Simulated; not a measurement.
K2S (anti-fluorite, Fm-3m), LDA in a plane-wave PAW code, all energies at zero smearing, with the estimated change up to a 700 eV cutoff added, with one set of potentials and settings (totals compare only within such a set). Cell of 3 atoms (2 K, 1 S): -3865.445 eV.

```csv
element,reference phase,E (eV/atom)
K,"R-3m, 3 atoms in the cell",-1496.2508
S,"Fddd, 32 atoms in the cell",-869.4931
```

Formation energy per atom, worked out: (-3865.445 − 2×(-1496.2508) − 1×(-869.4931))/3 = -1.150 eV/atom (-111 kJ per mol of atoms), at 0 K, without zero-point energy or fitted corrections.

Measured, for comparison: ΔH_f (eV/atom) -1.31 [room temperature; 298 K; as given in Yubo Zhang, Daniil A. Kitchaev, Julia Yang et al., npj Computational Materials (2018), doi:10.1038/s41524-018-0065-z] against -1.15. The calculation is for a static lattice.

The LDA relaxation kept the symmetry of its start; phonons on a q-mesh show no instability. The references are the lowest solids computed at this level, not always the standard phases.

Potentials: the later of the program's two PAW sets.
